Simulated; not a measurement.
# SiH₂O (singlet): SPW92, PBE, r2SCAN, PBE0, B3LYP over a scan of the distance Si1–O2, cc-pVDZ, part 2 of 3

Gaussian basis; cc-pVDZ, all electrons in the functionals.

### Step 14. r2SCAN, 1.508 Å

in.yaml reads:

```yaml
crystal:
  periodic: [false, false, false]
  atoms:
    - {symbol: Si, position_ang: [0.000000, -0.109237, 0.551822]}
    - {symbol: O, position_ang: [0.000000, 0.146113, -0.934402]}
    - {symbol: H, position_ang: [0.000000, 1.375904, 0.926331]}
    - {symbol: H, position_ang: [0.000000, -0.651406, -1.470336]}
basis:
  gaussian: {orbitals: cc-pVDZ}
magnetization: {spin_polarized: true, initial_magnetization: 0}
hamiltonian: {xc: {name: r2SCAN}}
```

On the command line:

```
> dft run in.yaml --threads 1 --pin off --events-out ev --progress --plain --max-ram 2816MiB --backend cpu
```

Output, cut to the lines that bear on the results:

```text
Functional definition: r2SCAN
  name "r2SCAN"
  cite "Furness, Kaplan, Ning, Perdew & Sun, J. Phys. Chem. Lett. 11, 8208 (2020) doi:10.1021/acs.jpclett.0c02405"
  cite "Furness, Kaplan, Ning, Perdew & Sun, J. Phys. Chem. Lett. 11, 9248 (2020) doi:10.1021/acs.jpclett.0c03077"
  parent r2scan
[...]
489 factors; their error is unknown
[...]
mean field -9954.03466022 eV, -365.8040266761 hartree, gradient 2.3e-5 eV, S^2 0.000000; 1 other end points of the search recorded, 0 dependent functions left out
reference -9954.03466852 eV, -365.8040269812 hartree; 12, 12 occupied and 30, 30 virtual orbitals, 489 factors
Total energy: -9954.03466852 eV, -365.8040269812 hartree
```

Wall time 1.6 s (1 thread of AMD EPYC 7R13, shared host).

From the report: ⟨S²⟩ of the determinant 0.000 (pure singlet: 0.00).

### Step 15. r2SCAN, 1.657 Å

in.yaml reads:

```yaml
crystal:
  periodic: [false, false, false]
  atoms:
    - {symbol: Si, position_ang: [0.000000, -0.118572, 0.606157]}
    - {symbol: O, position_ang: [0.000000, 0.162082, -1.027349]}
    - {symbol: H, position_ang: [0.000000, 1.366569, 0.980666]}
    - {symbol: H, position_ang: [0.000000, -0.635437, -1.563283]}
basis:
  gaussian: {orbitals: cc-pVDZ}
magnetization: {spin_polarized: true, initial_magnetization: 0}
hamiltonian: {xc: {name: r2SCAN}}
```

The command is unchanged.

Output, cut to the lines that bear on the results:

```text
Functional definition: r2SCAN
  name "r2SCAN"
  cite "Furness, Kaplan, Ning, Perdew & Sun, J. Phys. Chem. Lett. 11, 8208 (2020) doi:10.1021/acs.jpclett.0c02405"
  cite "Furness, Kaplan, Ning, Perdew & Sun, J. Phys. Chem. Lett. 11, 9248 (2020) doi:10.1021/acs.jpclett.0c03077"
  parent r2scan
[...]
489 factors; their error is unknown
[...]
mean field -9954.70522065 eV, -365.8286693175 hartree, gradient 1.4e-5 eV, S^2 0.000000; 1 other end points of the search recorded, 0 dependent functions left out
reference -9954.70522909 eV, -365.8286696274 hartree; 12, 12 occupied and 30, 30 virtual orbitals, 489 factors
Total energy: -9954.70522909 eV, -365.8286696274 hartree
```

Run time: 1.7 s. Hardware: 1 thread of AMD EPYC 7R13, shared host.

From the report: ⟨S²⟩ of the determinant 0.000 (pure singlet: 0.00).

### Step 16. r2SCAN, 1.854 Å

in.yaml reads:

```yaml
crystal:
  periodic: [false, false, false]
  atoms:
    - {symbol: Si, position_ang: [0.000000, -0.130851, 0.677624]}
    - {symbol: O, position_ang: [0.000000, 0.183087, -1.149604]}
    - {symbol: H, position_ang: [0.000000, 1.354290, 1.052133]}
    - {symbol: H, position_ang: [0.000000, -0.614432, -1.685538]}
basis:
  gaussian: {orbitals: cc-pVDZ}
magnetization: {spin_polarized: true, initial_magnetization: 0}
hamiltonian: {xc: {name: r2SCAN}}
```

Same command.

Output, cut to the lines that bear on the results:

```text
Functional definition: r2SCAN
  name "r2SCAN"
  cite "Furness, Kaplan, Ning, Perdew & Sun, J. Phys. Chem. Lett. 11, 8208 (2020) doi:10.1021/acs.jpclett.0c02405"
  cite "Furness, Kaplan, Ning, Perdew & Sun, J. Phys. Chem. Lett. 11, 9248 (2020) doi:10.1021/acs.jpclett.0c03077"
  parent r2scan
[...]
489 factors; their error is unknown
[...]
mean field -9954.46947666 eV, -365.8200058853 hartree, gradient 1.6e-5 eV, S^2 0.000000; 1 other end points of the search recorded, 0 dependent functions left out
reference -9954.46948527 eV, -365.8200062020 hartree; 12, 12 occupied and 30, 30 virtual orbitals, 489 factors
Total energy: -9954.46948527 eV, -365.8200062020 hartree
```

It took 1.7 s on 1 thread of AMD EPYC 7R13, shared host.

From the report: ⟨S²⟩ of the determinant 0.000 (pure singlet: 0.00).

From 1.657 Å: +5.4 kcal/mol.

### Step 17. r2SCAN, 2.341 Å

in.yaml reads:

```yaml
crystal:
  periodic: [false, false, false]
  atoms:
    - {symbol: Si, position_ang: [0.000000, -0.161273, 0.854692]}
    - {symbol: O, position_ang: [0.000000, 0.235128, -1.452503]}
    - {symbol: H, position_ang: [0.000000, 1.323868, 1.229201]}
    - {symbol: H, position_ang: [0.000000, -0.562391, -1.988437]}
basis:
  gaussian: {orbitals: cc-pVDZ}
magnetization: {spin_polarized: true, initial_magnetization: 0}
hamiltonian: {xc: {name: r2SCAN}}
output: {forces: true}
```

Same command.

Output, cut to the lines that bear on the results:

```text
Functional definition: r2SCAN
  name "r2SCAN"
  cite "Furness, Kaplan, Ning, Perdew & Sun, J. Phys. Chem. Lett. 11, 8208 (2020) doi:10.1021/acs.jpclett.0c02405"
  cite "Furness, Kaplan, Ning, Perdew & Sun, J. Phys. Chem. Lett. 11, 9248 (2020) doi:10.1021/acs.jpclett.0c03077"
  parent r2scan
[...]
489 factors; their error is unknown
[...]
Total energy: -9952.52371959 eV, -365.7485006321 hartree
Atom 0 at     0.000000    -0.161273     0.854692 Å, force    -0.000000    -0.018432    -3.773740 eV/Å
Atom 1 at     0.000000     0.235128    -1.452503 Å, force     0.000000     0.736192     3.883379 eV/Å
Atom 2 at     0.000000     1.323868     1.229201 Å, force     0.000000     0.216012    -0.289547 eV/Å
Atom 3 at     0.000000    -0.562391    -1.988437 Å, force    -0.000000    -0.933772     0.179908 eV/Å
Dipole moment:    -0.000000    -0.247129     0.334954 e Å
```

Run time: 2 s. Hardware: 1 thread of AMD EPYC 7R13, shared host.

From the report: ⟨S²⟩ of the determinant 0.000 (pure singlet: 0.00).

From 1.657 Å: +50.3 kcal/mol.

### Step 18. r2SCAN, 3.050 Å

in.yaml reads:

```yaml
crystal:
  periodic: [false, false, false]
  atoms:
    - {symbol: Si, position_ang: [0.000000, -0.205563, 1.112476]}
    - {symbol: O, position_ang: [0.000000, 0.310893, -1.893480]}
    - {symbol: H, position_ang: [0.000000, 1.279578, 1.486985]}
    - {symbol: H, position_ang: [0.000000, -0.486626, -2.429414]}
basis:
  gaussian: {orbitals: cc-pVDZ}
magnetization: {spin_polarized: true, initial_magnetization: 0}
hamiltonian: {xc: {name: r2SCAN}}
```

The command is unchanged.

Output, cut to the lines that bear on the results:

```text
Functional definition: r2SCAN
  name "r2SCAN"
  cite "Furness, Kaplan, Ning, Perdew & Sun, J. Phys. Chem. Lett. 11, 8208 (2020) doi:10.1021/acs.jpclett.0c02405"
  cite "Furness, Kaplan, Ning, Perdew & Sun, J. Phys. Chem. Lett. 11, 9248 (2020) doi:10.1021/acs.jpclett.0c03077"
  parent r2scan
[...]
489 factors; their error is unknown
[...]
mean field -9950.47732873 eV, -365.6732971550 hartree, gradient 3.8e-6 eV, S^2 0.552026; 25 other end points of the search recorded, 0 dependent functions left out
reference -9950.47733799 eV, -365.6732974952 hartree; 12, 12 occupied and 30, 30 virtual orbitals, 489 factors
Total energy: -9950.47733799 eV, -365.6732974952 hartree
```

Wall time 21 s (1 thread of AMD EPYC 7R13, shared host).

From the report: ⟨S²⟩ of the determinant 0.552 (pure singlet: 0.00). The determinant of r2SCAN (⟨S²⟩ 0.55) is far from a pure spin state, so its energy mixes those of several spin states; that is harmless only where they are near-degenerate.

From 1.657 Å: +97.5 kcal/mol.

### Step 19. r2SCAN, 4.498 Å

in.yaml reads:

```yaml
crystal:
  periodic: [false, false, false]
  atoms:
    - {symbol: Si, position_ang: [0.000000, -0.296018, 1.638953]}
    - {symbol: O, position_ang: [0.000000, 0.465628, -2.794093]}
    - {symbol: H, position_ang: [0.000000, 1.189123, 2.013462]}
    - {symbol: H, position_ang: [0.000000, -0.331891, -3.330027]}
basis:
  gaussian: {orbitals: cc-pVDZ}
magnetization: {spin_polarized: true, initial_magnetization: 0}
hamiltonian: {xc: {name: r2SCAN}}
```

Launched as before.

Output, cut to the lines that bear on the results:

```text
Functional definition: r2SCAN
  name "r2SCAN"
  cite "Furness, Kaplan, Ning, Perdew & Sun, J. Phys. Chem. Lett. 11, 8208 (2020) doi:10.1021/acs.jpclett.0c02405"
  cite "Furness, Kaplan, Ning, Perdew & Sun, J. Phys. Chem. Lett. 11, 9248 (2020) doi:10.1021/acs.jpclett.0c03077"
  parent r2scan
[...]
489 factors; their error is unknown
[...]
mean field -9949.76914567 eV, -365.6472719075 hartree, gradient 6.9e-6 eV, S^2 0.955747; 25 other end points of the search recorded, 0 dependent functions left out
reference -9949.76915601 eV, -365.6472722875 hartree; 12, 12 occupied and 30, 30 virtual orbitals, 489 factors
Total energy: -9949.76915601 eV, -365.6472722875 hartree
```

Wall time 34 s (1 thread of AMD EPYC 7R13, shared host).

From the report: ⟨S²⟩ of the determinant 0.956 (pure singlet: 0.00). The determinant of r2SCAN (⟨S²⟩ 0.96) is far from a pure spin state, so its energy mixes those of several spin states; that is harmless only where they are near-degenerate.

From 1.657 Å: +113.8 kcal/mol.

### Step 20. PBE0, 1.508 Å

in.yaml reads:

```yaml
crystal:
  periodic: [false, false, false]
  atoms:
    - {symbol: Si, position_ang: [0.000000, -0.109237, 0.551822]}
    - {symbol: O, position_ang: [0.000000, 0.146113, -0.934402]}
    - {symbol: H, position_ang: [0.000000, 1.375904, 0.926331]}
    - {symbol: H, position_ang: [0.000000, -0.651406, -1.470336]}
basis:
  gaussian: {orbitals: cc-pVDZ}
magnetization: {spin_polarized: true, initial_magnetization: 0}
hamiltonian: {xc: {name: PBE0}}
output: {orbitals: {seedname: orbitals}}
```

Same command.

Output, cut to the lines that bear on the results:

```text
Functional definition: PBE0
  name "PBE0"
  cite "Adamo & Barone, J. Chem. Phys. 110, 6158 (1999) doi:10.1063/1.478522"
  cite "Perdew, Burke & Ernzerhof, Phys. Rev. Lett. 77, 3865 (1996) doi:10.1103/PhysRevLett.77.3865"
  parent pbe
[...]
399 factors; integrals over basis functions are off by at most 1.4e-3 eV
[...]
mean field -9950.33393831 eV, -365.6680276545 hartree, gradient 2.0e-5 eV, S^2 0.000000; 1 other end points of the search recorded, 0 dependent functions left out
reference -9950.33395739 eV, -365.6680283555 hartree; 12, 12 occupied and 30, 30 virtual orbitals, 399 factors
Total energy: -9950.33395739 eV, -365.6680283555 hartree
```

It took 0.98 s on 1 thread of AMD EPYC 7R13, shared host.

From the report: ⟨S²⟩ of the determinant 0.000 (pure singlet: 0.00).

### Step 21. PBE0, 1.657 Å

in.yaml reads:

```yaml
crystal:
  periodic: [false, false, false]
  atoms:
    - {symbol: Si, position_ang: [0.000000, -0.118572, 0.606157]}
    - {symbol: O, position_ang: [0.000000, 0.162082, -1.027349]}
    - {symbol: H, position_ang: [0.000000, 1.366569, 0.980666]}
    - {symbol: H, position_ang: [0.000000, -0.635437, -1.563283]}
basis:
  gaussian: {orbitals: cc-pVDZ}
magnetization: {spin_polarized: true, initial_magnetization: 0}
hamiltonian: {xc: {name: PBE0}}
output: {orbitals: {seedname: orbitals}}
```

Launched as before.

Output, cut to the lines that bear on the results:

```text
Functional definition: PBE0
  name "PBE0"
  cite "Adamo & Barone, J. Chem. Phys. 110, 6158 (1999) doi:10.1063/1.478522"
  cite "Perdew, Burke & Ernzerhof, Phys. Rev. Lett. 77, 3865 (1996) doi:10.1103/PhysRevLett.77.3865"
  parent pbe
[...]
400 factors; integrals over basis functions are off by at most 1.4e-3 eV
[...]
mean field -9950.99017775 eV, -365.6921440090 hartree, gradient 2.2e-5 eV, S^2 0.000000; 1 other end points of the search recorded, 0 dependent functions left out
reference -9950.99019694 eV, -365.6921447141 hartree; 12, 12 occupied and 30, 30 virtual orbitals, 400 factors
Total energy: -9950.99019694 eV, -365.6921447141 hartree
```

Run time: 1 s. Hardware: 1 thread of AMD EPYC 7R13, shared host.

From the report: ⟨S²⟩ of the determinant 0.000 (pure singlet: 0.00).

### Step 22. PBE0, 1.854 Å

in.yaml reads:

```yaml
crystal:
  periodic: [false, false, false]
  atoms:
    - {symbol: Si, position_ang: [0.000000, -0.130851, 0.677624]}
    - {symbol: O, position_ang: [0.000000, 0.183087, -1.149604]}
    - {symbol: H, position_ang: [0.000000, 1.354290, 1.052133]}
    - {symbol: H, position_ang: [0.000000, -0.614432, -1.685538]}
basis:
  gaussian: {orbitals: cc-pVDZ}
magnetization: {spin_polarized: true, initial_magnetization: 0}
hamiltonian: {xc: {name: PBE0}}
output: {orbitals: {seedname: orbitals}}
```

Same command.

Output, cut to the lines that bear on the results:

```text
Functional definition: PBE0
  name "PBE0"
  cite "Adamo & Barone, J. Chem. Phys. 110, 6158 (1999) doi:10.1063/1.478522"
  cite "Perdew, Burke & Ernzerhof, Phys. Rev. Lett. 77, 3865 (1996) doi:10.1103/PhysRevLett.77.3865"
  parent pbe
[...]
400 factors; integrals over basis functions are off by at most 1.4e-3 eV
[...]
mean field -9950.72598267 eV, -365.6824350187 hartree, gradient 4.2e-5 eV, S^2 0.000000; 1 other end points of the search recorded, 0 dependent functions left out
reference -9950.72600211 eV, -365.6824357332 hartree; 12, 12 occupied and 30, 30 virtual orbitals, 400 factors
Total energy: -9950.72600211 eV, -365.6824357332 hartree
```

Run time: 1.2 s. Hardware: 1 thread of AMD EPYC 7R13, shared host.

From the report: ⟨S²⟩ of the determinant 0.000 (pure singlet: 0.00).

From 1.657 Å: +6.1 kcal/mol.

### Step 23. PBE0, 2.341 Å

in.yaml reads:

```yaml
crystal:
  periodic: [false, false, false]
  atoms:
    - {symbol: Si, position_ang: [0.000000, -0.161273, 0.854692]}
    - {symbol: O, position_ang: [0.000000, 0.235128, -1.452503]}
    - {symbol: H, position_ang: [0.000000, 1.323868, 1.229201]}
    - {symbol: H, position_ang: [0.000000, -0.562391, -1.988437]}
basis:
  gaussian: {orbitals: cc-pVDZ}
magnetization: {spin_polarized: true, initial_magnetization: 0}
hamiltonian: {xc: {name: PBE0}}
output: {forces: true, orbitals: {seedname: orbitals}}
```

The command is unchanged.

Output, cut to the lines that bear on the results:

```text
Functional definition: PBE0
  name "PBE0"
  cite "Adamo & Barone, J. Chem. Phys. 110, 6158 (1999) doi:10.1063/1.478522"
  cite "Perdew, Burke & Ernzerhof, Phys. Rev. Lett. 77, 3865 (1996) doi:10.1103/PhysRevLett.77.3865"
  parent pbe
[...]
401 factors; integrals over basis functions are off by at most 1.5e-3 eV
[...]
Total energy: -9948.67936961 eV, -365.6072233762 hartree
Atom 0 at     0.000000    -0.161273     0.854692 Å, force    -0.000000     0.056908    -4.012816 eV/Å
Atom 1 at     0.000000     0.235128    -1.452503 Å, force     0.000000     0.504417     4.014053 eV/Å
Atom 2 at     0.000000     1.323868     1.229201 Å, force     0.000000     0.199979    -0.273600 eV/Å
Atom 3 at     0.000000    -0.562391    -1.988437 Å, force     0.000000    -0.761304     0.272363 eV/Å
Dipole moment:    -0.000000    -0.261774     0.418091 e Å
```

Run time: 1.2 s. Hardware: 1 thread of AMD EPYC 7R13, shared host.

From the report: ⟨S²⟩ of the determinant 0.000 (pure singlet: 0.00).

From 1.657 Å: +53.3 kcal/mol.

### Step 24. PBE0, 3.050 Å

in.yaml reads:

```yaml
crystal:
  periodic: [false, false, false]
  atoms:
    - {symbol: Si, position_ang: [0.000000, -0.205563, 1.112476]}
    - {symbol: O, position_ang: [0.000000, 0.310893, -1.893480]}
    - {symbol: H, position_ang: [0.000000, 1.279578, 1.486985]}
    - {symbol: H, position_ang: [0.000000, -0.486626, -2.429414]}
basis:
  gaussian: {orbitals: cc-pVDZ}
magnetization: {spin_polarized: true, initial_magnetization: 0}
hamiltonian: {xc: {name: PBE0}}
output: {orbitals: {seedname: orbitals}}
```

Same command.

Output, cut to the lines that bear on the results:

```text
Functional definition: PBE0
  name "PBE0"
  cite "Adamo & Barone, J. Chem. Phys. 110, 6158 (1999) doi:10.1063/1.478522"
  cite "Perdew, Burke & Ernzerhof, Phys. Rev. Lett. 77, 3865 (1996) doi:10.1103/PhysRevLett.77.3865"
  parent pbe
[...]
404 factors; integrals over basis functions are off by at most 1.5e-3 eV
[...]
mean field -9946.65177933 eV, -365.5327108078 hartree, gradient 8.7e-6 eV, S^2 0.642076; 7 other end points of the search recorded, 0 dependent functions left out
reference -9946.65180107 eV, -365.5327116064 hartree; 12, 12 occupied and 30, 30 virtual orbitals, 404 factors
Total energy: -9946.65180107 eV, -365.5327116064 hartree
```

Wall time 3.6 s (1 thread of AMD EPYC 7R13, shared host).

From the report: ⟨S²⟩ of the determinant 0.642 (pure singlet: 0.00). The determinant of PBE0 (⟨S²⟩ 0.64) is far from a pure spin state, so its energy mixes those of several spin states; that is harmless only where they are near-degenerate.

From 1.657 Å: +100.0 kcal/mol.

(Part 2 of 3 ends here.)
